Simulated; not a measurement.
**C6H12: single points with varied inputs**

Aim: run C6H12 under a spread of inputs, and see what each costs and gives.

Computed with an electronic-structure code, Gaussian basis. Level: the settings change from run to run.

## (1) The geometry

The structure was relaxed beforehand with PBE0-D4 in a triple-zeta def2 set.

SMILES `C=C(C)CCC`, 18 atoms, charge 0, spin multiplicity 1.

Atoms are counted from 1 here; the program's logs count them from 0.

Bond lengths: C1–C2 1.329 Å, C1–H7 1.085 Å, C1–H8 1.085 Å, C2–C3 1.497 Å, C2–C4 1.500 Å, C3–H9 1.091 Å, C3–H10 1.095 Å, C3–H11 1.094 Å, C4–C5 1.527 Å, C4–H12 1.094 Å, C4–H13 1.099 Å, C5–C6 1.518 Å, C5–H14 1.095 Å, C5–H15 1.095 Å, C6–H16 1.092 Å, C6–H17 1.094 Å, C6–H18 1.094 Å. Angles: C2–C1–H7 121.6°, C2–C1–H8 121.4°, H7–C1–H8 117.1°, C1–C2–C3 121.8°, C1–C2–C4 121.5°, C3–C2–C4 116.7°, C2–C3–H9 111.5°, C2–C3–H10 110.7°, C2–C3–H11 111.3°, H9–C3–H10 108.4°, H9–C3–H11 108.0°, H10–C3–H11 106.6°, C2–C4–C5 114.1°, C2–C4–H12 109.3°, C2–C4–H13 109.1°, C5–C4–H12 109.1°, C5–C4–H13 108.5°, H12–C4–H13 106.6° and more.

## (2) wB97X-V/6-31G

Options: atoms shaken by 0.08 Å, density fitting with cc-pVTZ-jkfit, a point charge of 2.00 e beside it.

Input file in.yaml:

```yaml
crystal:
  periodic: [false, false, false]
  atoms:
    - {symbol: C, position_ang: [-2.256784, 0.667860, 1.027283]}
    - {symbol: C, position_ang: [-1.047978, -0.196095, 0.900126]}
    - {symbol: C, position_ang: [-0.345994, -0.938683, 1.821890]}
    - {symbol: C, position_ang: [-0.367017, -0.172292, -0.571470]}
    - {symbol: C, position_ang: [1.044881, 0.450191, -0.568883]}
    - {symbol: C, position_ang: [1.815646, 0.466088, -2.148352]}
    - {symbol: H, position_ang: [-2.625448, 0.536195, 1.976562]}
    - {symbol: H, position_ang: [-2.613843, 1.148130, 0.098682]}
    - {symbol: H, position_ang: [-1.101539, -0.880145, 2.663353]}
    - {symbol: H, position_ang: [-0.224380, -1.959405, 1.503231]}
    - {symbol: H, position_ang: [0.533918, -0.507571, 2.107542]}
    - {symbol: H, position_ang: [-1.007926, 0.247045, -1.415887]}
    - {symbol: H, position_ang: [-0.157785, -1.327765, -0.845185]}
    - {symbol: H, position_ang: [1.669427, -0.179250, 0.154157]}
    - {symbol: H, position_ang: [0.990130, 1.475233, -0.096051]}
    - {symbol: H, position_ang: [2.603109, 0.929144, -1.731488]}
    - {symbol: H, position_ang: [0.948328, 1.046568, -2.713924]}
    - {symbol: H, position_ang: [1.939363, -0.665899, -2.290679]}
basis:
  gaussian: {orbitals: 6-31G, fitting: {mean_field: cc-pVTZ-jkfit}, point_charges: [{charge: 2.00, position_ang: [5.410, 0.551, 0.066]}]}
hamiltonian: {xc: {name: wB97X-V}}
output: {forces: true}
```

On the command line:

```
$ dft run in.yaml --threads 2 --pin off --events-out ev --progress --plain --max-ram 31744MiB --backend cpu
```

What it wrote (excerpt; [...] marks lines left out):

```text
Functional definition: wB97X-V
  name "wB97X-V"
  cite "Mardirossian & Head-Gordon, Phys. Chem. Chem. Phys. 16, 9904 (2014) doi:10.1039/C3CP54374A"
  cite "Becke, J. Chem. Phys. 107, 8554 (1997) doi:10.1063/1.475007"
  cite "Vydrov & Van Voorhis, J. Chem. Phys. 133, 244103 (2010) doi:10.1063/1.3521275"
[...]
      + integral(e_c_pw_opposite_spin*poly(b97_u_opposite, cos0, cos1)) + vv10(b, c)
834 factors; integrals over basis functions are off by at most 2.4e-3 eV
834 factors; integrals over basis functions are off by at most 3.1e-7 eV
[...]
mean field -6411.10763190 eV, -235.6038598674 hartree, gradient 5.6e-5 eV, S^2 0.000000; 0 other end points of the search recorded, 0 dependent functions left out
[...]
reference -6411.10763038 eV, -235.6038598117 hartree; 24, 24 occupied and 54, 54 virtual orbitals, 834 factors
Total energy: -6411.10763038 eV, -235.6038598117 hartree
Atom 0 at    -2.256784     0.667860     1.027283 Å, force     6.818884    -4.543112    -2.674541 eV/Å
Atom 1 at    -1.047978    -0.196095     0.900126 Å, force    -5.431747     7.206278    -7.754272 eV/Å
Atom 2 at    -0.345994    -0.938683     1.821890 Å, force    -3.024767    -2.437396     3.964066 eV/Å
Atom 3 at    -0.367017    -0.172292    -0.571470 Å, force    -0.191041    -2.539983    -0.039778 eV/Å
Atom 4 at     1.044881     0.450191    -0.568883 Å, force     0.468655    -0.094239    -0.328200 eV/Å
Atom 5 at     1.815646     0.466088    -2.148352 Å, force    -7.125009    -2.598603     2.782240 eV/Å
Atom 6 at    -2.625448     0.536195     1.976562 Å, force    -2.045836     0.708730     2.148696 eV/Å
Atom 7 at    -2.613843     1.148130     0.098682 Å, force    -0.220587    -0.078116     1.145268 eV/Å
Atom 8 at    -1.101539    -0.880145     2.663353 Å, force     1.498277    -0.898609     0.280365 eV/Å
Atom 9 at    -0.224380    -1.959405     1.503231 Å, force     0.257953    -0.738629     0.043890 eV/Å
Atom 10 at     0.533918    -0.507571     2.107542 Å, force     2.837009     1.075893     1.059273 eV/Å
Atom 11 at    -1.007926     0.247045    -1.415887 Å, force     0.588276    -0.315779     1.273153 eV/Å
Atom 12 at    -0.157785    -1.327765    -0.845185 Å, force    -0.776535     2.254104     0.335756 eV/Å
Atom 13 at     1.669427    -0.179250     0.154157 Å, force    -0.223163     0.523340    -0.809425 eV/Å
Atom 14 at     0.990130     1.475233    -0.096051 Å, force     0.178794    -0.558352    -0.851116 eV/Å
Atom 15 at     2.603109     0.929144    -1.731488 Å, force     3.968229     2.432209    -0.111309 eV/Å
Atom 16 at     0.948328     1.046568    -2.713924 Å, force     2.810310    -1.274541     0.402397 eV/Å
Atom 17 at     1.939363    -0.665899    -2.290679 Å, force    -0.127652     1.865799    -0.747832 eV/Å
Dipole moment:    -0.565140    -0.075730     0.065050 e Å
```

Wall time 5.5 s (2 threads of AMD EPYC 7R13, shared host).

Largest force 11.898 eV/Å, dipole 2.76 D.

## (3) CAM-B3LYP/6-31G*

Options: density fitting with def2-universal-jkfit, high accuracy.

Input file in.yaml:

```yaml
crystal:
  periodic: [false, false, false]
  atoms:
    - {symbol: C, position_ang: [-2.124625, 0.538142, 0.996361]}
    - {symbol: C, position_ang: [-1.015894, -0.164248, 0.784446]}
    - {symbol: C, position_ang: [-0.376988, -0.974738, 1.868547]}
    - {symbol: C, position_ang: [-0.343677, -0.183665, -0.556914]}
    - {symbol: C, position_ang: [1.049531, 0.441354, -0.565893]}
    - {symbol: C, position_ang: [1.670942, 0.442285, -1.951394]}
    - {symbol: H, position_ang: [-2.610613, 0.553362, 1.966003]}
    - {symbol: H, position_ang: [-2.584857, 1.119454, 0.204507]}
    - {symbol: H, position_ang: [-0.965586, -0.949157, 2.786290]}
    - {symbol: H, position_ang: [-0.265663, -2.019088, 1.557576]}
    - {symbol: H, position_ang: [0.627805, -0.608347, 2.100002]}
    - {symbol: H, position_ang: [-0.973866, 0.337773, -1.284090]}
    - {symbol: H, position_ang: [-0.260912, -1.223261, -0.902354]}
    - {symbol: H, position_ang: [1.703286, -0.099348, 0.125738]}
    - {symbol: H, position_ang: [0.980241, 1.466478, -0.186461]}
    - {symbol: H, position_ang: [2.665430, 0.894120, -1.944274]}
    - {symbol: H, position_ang: [1.054982, 1.004535, -2.658920]}
    - {symbol: H, position_ang: [1.770483, -0.575642, -2.339182]}
basis:
  gaussian: {orbitals: "6-31G*", fitting: {mean_field: def2-universal-jkfit}}
hamiltonian: {xc: {name: CAM-B3LYP}}
accuracy: high
```

The command is unchanged.

What it wrote (excerpt; [...] marks lines left out):

```text
Functional definition: CAM-B3LYP
  name "CAM-B3LYP"
  cite "Yanai, Tew & Handy, Chem. Phys. Lett. 393, 51 (2004) doi:10.1016/j.cplett.2004.06.011"
  cite "Iikura, Tsuneda, Yanai & Hirao, J. Chem. Phys. 115, 3540 (2001) doi:10.1063/1.1383587"
  cite "Becke, Phys. Rev. A 38, 3098 (1988) doi:10.1103/PhysRevA.38.3098"
  cite "Lee, Yang & Parr, Phys. Rev. B 37, 785 (1988) doi:10.1103/PhysRevB.37.785"
  cite "Vosko, Wilk & Nusair, Can. J. Phys. 58, 1200 (1980) doi:10.1139/p80-159"
[...]
  # Exact exchange under (alpha + beta erf(omega r))/r, Becke's under what is left of 1/r.
[...]
666 factors; integrals over basis functions are off by at most 5.5e-2 eV
666 factors; integrals over basis functions are off by at most 1.2e-8 eV
[...]
mean field -6413.63838253 eV, -235.6968632376 hartree, gradient 4.3e-8 eV, S^2 0.000000; 0 other end points of the search recorded, 0 dependent functions left out
reference -6413.63840348 eV, -235.6968640076 hartree; 24, 24 occupied and 90, 90 virtual orbitals, 666 factors
Total energy: -6413.63840348 eV, -235.6968640076 hartree
```

It took 3.6 s on 2 threads of AMD EPYC 7R13, shared host.

## (4) LC-wPBE/def2-TZVP

Set apart from the defaults: atoms shaken by 0.15 Å.

Input file in.yaml:

```yaml
crystal:
  periodic: [false, false, false]
  atoms:
    - {symbol: C, position_ang: [-2.095611, 0.645272, 1.030968]}
    - {symbol: C, position_ang: [-1.291107, -0.359483, 0.733682]}
    - {symbol: C, position_ang: [-0.433962, -1.423907, 1.790860]}
    - {symbol: C, position_ang: [-0.409158, -0.089259, -0.654083]}
    - {symbol: C, position_ang: [1.022526, 0.692651, -0.767307]}
    - {symbol: C, position_ang: [1.582686, 0.430379, -1.877798]}
    - {symbol: H, position_ang: [-2.464141, 0.496816, 1.948768]}
    - {symbol: H, position_ang: [-2.486972, 0.878315, 0.341168]}
    - {symbol: H, position_ang: [-0.750552, -0.817927, 3.054030]}
    - {symbol: H, position_ang: [-0.187059, -2.176754, 1.814757]}
    - {symbol: H, position_ang: [0.303200, -0.627756, 2.072818]}
    - {symbol: H, position_ang: [-0.959766, 0.027419, -1.162995]}
    - {symbol: H, position_ang: [-0.199611, -1.335956, -0.964549]}
    - {symbol: H, position_ang: [1.846260, -0.138905, 0.213352]}
    - {symbol: H, position_ang: [0.842397, 1.263171, -0.347368]}
    - {symbol: H, position_ang: [2.583719, 0.967668, -2.231094]}
    - {symbol: H, position_ang: [1.309806, 0.997782, -2.665775]}
    - {symbol: H, position_ang: [1.875071, -0.405663, -2.237493]}
basis:
  gaussian: {orbitals: def2-TZVP}
hamiltonian: {xc: {name: LC-wPBE}}
output: {forces: true}
```

Same command.

What it wrote (excerpt; [...] marks lines left out):

```text
Functional definition: LC-wPBE
  name "LC-wPBE"
  cite "Vydrov & Scuseria, J. Chem. Phys. 125, 234109 (2006) doi:10.1063/1.2409292"
  cite "Heyd & Scuseria, J. Chem. Phys. 120, 7274 (2004) doi:10.1063/1.1668634"
  cite "Ernzerhof & Perdew, J. Chem. Phys. 109, 3313 (1998) doi:10.1063/1.476928"
  cite "Perdew, Burke & Ernzerhof, Phys. Rev. Lett. 77, 3865 (1996) doi:10.1103/PhysRevLett.77.3865"
  parent pbe
[...]
1608 factors; their error is unknown
564 factors; integrals over basis functions are off by at most 1.9e-5 eV
[...]
mean field -6392.33821255 eV, -234.9140964289 hartree, gradient 1.3e-5 eV, S^2 0.000000; 0 other end points of the search recorded, 0 dependent functions left out
[...]
reference -6392.33821256 eV, -234.9140964292 hartree; 24, 24 occupied and 234, 234 virtual orbitals, 1608 factors
Total energy: -6392.33821256 eV, -234.9140964292 hartree
[...]
Atom 8 at    -0.750552    -0.817927     3.054030 Å, force    -0.326762    -3.019440    -3.273650 eV/Å
Atom 9 at    -0.187059    -2.176754     1.814757 Å, force     7.371167   -24.620929     0.068784 eV/Å
Atom 10 at     0.303200    -0.627756     2.072818 Å, force     0.997603    -1.358948    -1.470283 eV/Å
Atom 11 at    -0.959766     0.027419    -1.162995 Å, force   -22.875492     6.689626   -22.298346 eV/Å
Atom 12 at    -0.199611    -1.335956    -0.964549 Å, force    -0.058124     3.600660     0.676326 eV/Å
Atom 13 at     1.846260    -0.138905     0.213352 Å, force    -2.527599     2.618070    -2.342313 eV/Å
Atom 14 at     0.842397     1.263171    -0.347368 Å, force    -7.782891    31.926175    20.763407 eV/Å
Atom 15 at     2.583719     0.967668    -2.231094 Å, force    -0.469505    -0.564038     2.398804 eV/Å
Atom 16 at     1.309806     0.997782    -2.665775 Å, force    -3.157967     1.475660    -3.314966 eV/Å
Atom 17 at     1.875071    -0.405663    -2.237493 Å, force     0.777924    -6.624324    -1.621062 eV/Å
Dipole moment:     0.113787     0.106804    -0.204025 e Å
```

It took 6 s on 2 threads of AMD EPYC 7R13, shared host.

Largest force 38.871 eV/Å, dipole 1.23 D.

## (5) B97/6-31++G**

Options: the search for lower states set to full.

Input file in.yaml:

```yaml
crystal:
  periodic: [false, false, false]
  atoms:
    - {symbol: C, position_ang: [-2.124625, 0.538142, 0.996361]}
    - {symbol: C, position_ang: [-1.015894, -0.164248, 0.784446]}
    - {symbol: C, position_ang: [-0.376988, -0.974738, 1.868547]}
    - {symbol: C, position_ang: [-0.343677, -0.183665, -0.556914]}
    - {symbol: C, position_ang: [1.049531, 0.441354, -0.565893]}
    - {symbol: C, position_ang: [1.670942, 0.442285, -1.951394]}
    - {symbol: H, position_ang: [-2.610613, 0.553362, 1.966003]}
    - {symbol: H, position_ang: [-2.584857, 1.119454, 0.204507]}
    - {symbol: H, position_ang: [-0.965586, -0.949157, 2.786290]}
    - {symbol: H, position_ang: [-0.265663, -2.019088, 1.557576]}
    - {symbol: H, position_ang: [0.627805, -0.608347, 2.100002]}
    - {symbol: H, position_ang: [-0.973866, 0.337773, -1.284090]}
    - {symbol: H, position_ang: [-0.260912, -1.223261, -0.902354]}
    - {symbol: H, position_ang: [1.703286, -0.099348, 0.125738]}
    - {symbol: H, position_ang: [0.980241, 1.466478, -0.186461]}
    - {symbol: H, position_ang: [2.665430, 0.894120, -1.944274]}
    - {symbol: H, position_ang: [1.054982, 1.004535, -2.658920]}
    - {symbol: H, position_ang: [1.770483, -0.575642, -2.339182]}
basis:
  gaussian: {orbitals: "6-31++G**"}
hamiltonian: {xc: {name: B97}}
scf: {lower_state_search: full}
output: {forces: true}
```

Launched as before.

What it wrote (excerpt; [...] marks lines left out):

```text
Functional definition: B97
  name "B97"
  cite "Becke, J. Chem. Phys. 107, 8554 (1997) doi:10.1063/1.475007"
[...]
      + integral(e_c_pw_opposite_spin*poly(b97_u_opposite, cos0, cos1, cos2))
1699 factors; integrals over basis functions are off by at most 1.2e-3 eV
[...]
mean field -6416.09922092 eV, -235.7872973806 hartree, gradient 1.7e-5 eV, S^2 0.000000; 0 other end points of the search recorded, 0 dependent functions left out
[...]
reference -6416.09928594 eV, -235.7872997701 hartree; 24, 24 occupied and 162, 162 virtual orbitals, 1699 factors
Total energy: -6416.09928594 eV, -235.7872997701 hartree
Atom 0 at    -2.124625     0.538142     0.996361 Å, force    -0.612256     0.376697     0.121276 eV/Å
Atom 1 at    -1.015894    -0.164248     0.784446 Å, force     0.252897    -0.191520    -0.048056 eV/Å
[...]
Atom 8 at    -0.965586    -0.949157     2.786290 Å, force    -0.062150    -0.020070     0.148522 eV/Å
Atom 9 at    -0.265663    -2.019088     1.557576 Å, force     0.018354    -0.157143    -0.015843 eV/Å
Atom 10 at     0.627805    -0.608347     2.100002 Å, force     0.132332     0.031846     0.066607 eV/Å
Atom 11 at    -0.973866     0.337773    -1.284090 Å, force    -0.082409     0.062070    -0.119134 eV/Å
Atom 12 at    -0.260912    -1.223261    -0.902354 Å, force     0.003637    -0.146044    -0.064291 eV/Å
Atom 13 at     1.703286    -0.099348     0.125738 Å, force     0.109908    -0.063953     0.085573 eV/Å
Atom 14 at     0.980241     1.466478    -0.186461 Å, force     0.004146     0.150165     0.051916 eV/Å
Atom 15 at     2.665430     0.894120    -1.944274 Å, force     0.149892     0.064604    -0.014192 eV/Å
Atom 16 at     1.054982     1.004535    -2.658920 Å, force    -0.071659     0.082543    -0.115182 eV/Å
Atom 17 at     1.770483    -0.575642    -2.339182 Å, force     0.027557    -0.140137    -0.070029 eV/Å
Dipole moment:     0.117922    -0.050111    -0.015776 e Å
```

It took 11 s on 2 threads of AMD EPYC 7R13, shared host.

Largest force 0.729 eV/Å, dipole 0.62 D.

(Continued in part 2 of 2.)
